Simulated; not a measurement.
# AlNH₃ (quartet): inputs that go wrong at distance Al1–H4 along a hydrogen transfer = 2.182 Å

1 input is run for AlNH₃ (quartet) as typed; the log has to tell whether the result can be used and what must change.

Computed with an electronic-structure code, Gaussian basis. Level: the settings change from run to run.

23 further runs of the same task are left out: 18 for a known fault of the program, 4 that didn't finish, 1 set aside as unsound or not needed.

**1. The system**

The geometry derives from fragments relaxed apart (PBE0/def2-TZVP) and kept rigid, so it is no stationary point. A hydrogen atom is moved between rigid fragments.

5 atoms, charge 0, spin multiplicity 4.

Atoms are counted from 1 here; the program's logs count them from 0.

Bond lengths: Al1–H2 1.586 Å, Al1–H3 1.586 Å, H4–N5 1.139 Å. Angles: H2–Al1–H3 120.0°.

**2. Attempt 1**

in.yaml reads:

```yaml
crystal:
  periodic: [false, false, false]
  atoms:
    - {symbol: Al, position_ang: [-1.070551, 0.000000, 0.000000]}
    - {symbol: H, position_ang: [-1.863474, 1.373384, 0.000000]}
    - {symbol: H, position_ang: [-1.863474, -1.373384, 0.000000]}
    - {symbol: H, position_ang: [1.111449, 0.000000, 0.000000]}
    - {symbol: N, position_ang: [2.250449, 0.000000, 0.000000]}
basis:
  gaussian: {orbitals: "6-31G*"}
magnetization: {spin_polarized: false, initial_magnetization: 3}
correlation: {active_space: {window: {electrons: 2, orbitals: 200}}}
accuracy: high
```

Launch:

```sh
> dft run in.yaml --threads 1 --pin off --events-out ev --progress --plain --max-ram 2393MiB
```

Standard output:

```text
Functional definition: HF
  name "HF"
  cite "Fock, Z. Phys. 61, 126 (1930) doi:10.1007/BF01340294"
  parent pbe
  exchange = exact_x
  correlation = 0
755 factors; integrals over basis functions are off by at most 3.8e-9 eV
mean field evaluation 1: about -8106.4654 eV, gradient 1.1e1 eV
mean field evaluation 2: about -8106.4851 eV, gradient 1.1e1 eV
mean field evaluation 4: about -8107.3619 eV, gradient 1.6e0 eV
mean field evaluation 8: about -8107.4025 eV, gradient 2.1e-1 eV
mean field evaluation 16: about -8107.4034 eV, gradient 1.1e-8 eV
mean field -8107.40342236 eV, -297.9415803764 hartree, gradient 1.5e-8 eV, S^2 3.750000; 0 other end points of the search recorded, 0 dependent functions left out
reference -8107.40342236 eV, -297.9415803764 hartree; 13, 10 occupied and 27, 30 virtual orbitals, 755 factors
Error: 2 electrons in 200 orbitals form no window around the highest filled level of the reference
```

It took 0.39 s on 1 thread of Arm Neoverse V2, shared host.

**Diagnosis.** The run stopped with an error. The active window can't be built from these electrons and orbitals. Fix: choose counts that fit the spin, the electrons and the basis.

**3. Summary**

```
attempt                 level                ended                                                               cause    time
      1  CASSCF(2,200)/6-31G*  stopped by an error  the active window can't be built from these electrons and orbitals  0.39 s
```

1 stopped by an error.
